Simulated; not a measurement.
We consider chalcopyrite AgGaSe₂, described by RPBE (PAW).

Numerical settings: plane-wave cutoff 520 eV, 8×8×8 k mesh, Fermi–Dirac smearing 0.01 eV, no spin polarisation, scalar-relativistic PAW data made under PBE.

The cell is scaled about its equilibrium volume:

Shape and atoms are relaxed at each volume.

```json
[
 {"V (Å³/atom)": "25.790", "P (GPa)": "1.94", "direct gap at Γ (eV)": "0.364", "c (Å)": "11.198", "a (Å)": "6.071"},
 {"V (Å³/atom)": "26.328", "P (GPa)": "0.91", "direct gap at Γ (eV)": "0.319", "c (Å)": "11.291", "a (Å)": "6.108"},
 {"V (Å³/atom)": "26.865", "P (GPa)": "0.01", "direct gap at Γ (eV)": "0.280", "c (Å)": "11.380", "a (Å)": "6.146"},
 {"V (Å³/atom)": "27.402", "P (GPa)": "-0.79", "direct gap at Γ (eV)": "0.243", "c (Å)": "11.468", "a (Å)": "6.183"},
 {"V (Å³/atom)": "27.939", "P (GPa)": "-1.51", "direct gap at Γ (eV)": "0.209", "c (Å)": "11.551", "a (Å)": "6.221"}
]
```

A straight line through the gaps at Γ against ln V gives a volume deformation potential dE_g(Γ)/d ln V of -1.9 eV: the gap at Γ widens under compression.

Measured, for comparison: band gap 1.83 eV (temperature not stated, not corrected to a static lattice, direct or pseudo-direct at Γ; as tabulated in Ghosh et al. (2024), arXiv:2401.16805).

Note: the cell is over a tenth larger than the published one: the level's own overestimate first of all, though another phase or state, or a fault of the published cell, is possible; the bulk modulus comes from volumes at which shape and atoms were relaxed.

Spin–orbit coupling is not included.

The program is a quantum-chemistry and plane-wave code.
